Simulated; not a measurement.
Species: C$_{2}$H$_{5}$NO, charge 0, singlet. C2H5NO (SMILES CC(N)=O).
B3LYP-D3(BJ)/def2-TZVP minimum from the program:
```
C
O 1 1.2153
N 1 1.3630 2 122.17
H 3 1.0031 1 122.48 2 -179.93
H 3 1.0062 4 119.15 1 -179.86
C 1 1.5156 2 122.10 3 -179.96
H 6 1.0899 1 108.49 2 -57.77
H 6 1.0899 7 109.20 1 124.50
H 6 1.0900 7 107.54 8 118.34
```
Charge 0, spin multiplicity 1.

Quantity: enthalpy of formation at 298 K (by atomisation, with harmonic B3LYP-D3(BJ) thermal terms and the atoms' measured values of the G2/97 table; no spin-orbit terms), in kJ/mol. UHF or UKS for unpaired electrons; spin-orbit terms are left out. CBS(X,Y): correlation extrapolated as X^-3, Hartree-Fock from the larger set. A bracket is a step between two methods taken in the basis named. The functionals are non-relativistic, so their misses hold any scalar relativity. Double hybrids freeze cores in their MP2 part. 'core' is core correlation in cc-pwCVTZ, 'X2C' scalar relativity in cc-pVTZ-DK, both at CCSD(T). Where a partner has so few electrons that a lower coupled-cluster level is exact, that level stands in.

Measured: -57.0 kcal/mol, -238.5 kJ/mol (G2/97 table in ASE (Curtiss et al.)); atomic spin-orbit terms, which the calculations lack, would raise the computed values.

Question: What does PBE/def2-TZVPD give here, and how do the other levels compare?

Answer: PBE gives -345.3 kJ/mol, 106.8 kJ/mol below it. Errors of the others: r2SCAN/def2-TZVPD 0.2; B3LYP/def2-TZVPD 10.4; wB97M-V/def2-TZVPD -9.3; B2PLYP/def2-TZVPD 38.8; CCSD(T)/CBS(cc-pVTZ,cc-pVQZ) + core + X2C 2.1; CCSD(T)/CBS(cc-pVTZ,cc-pVQZ) + [CCSDT(Q) - CCSD(T)]/cc-pVDZ + core + X2C -1.7 kJ/mol. Nearer than PBE: r2SCAN/def2-TZVPD, B3LYP/def2-TZVPD, wB97M-V/def2-TZVPD, B2PLYP/def2-TZVPD, CCSD(T)/CBS(cc-pVTZ,cc-pVQZ) + core + X2C, CCSD(T)/CBS(cc-pVTZ,cc-pVQZ) + [CCSDT(Q) - CCSD(T)]/cc-pVDZ + core + X2C.
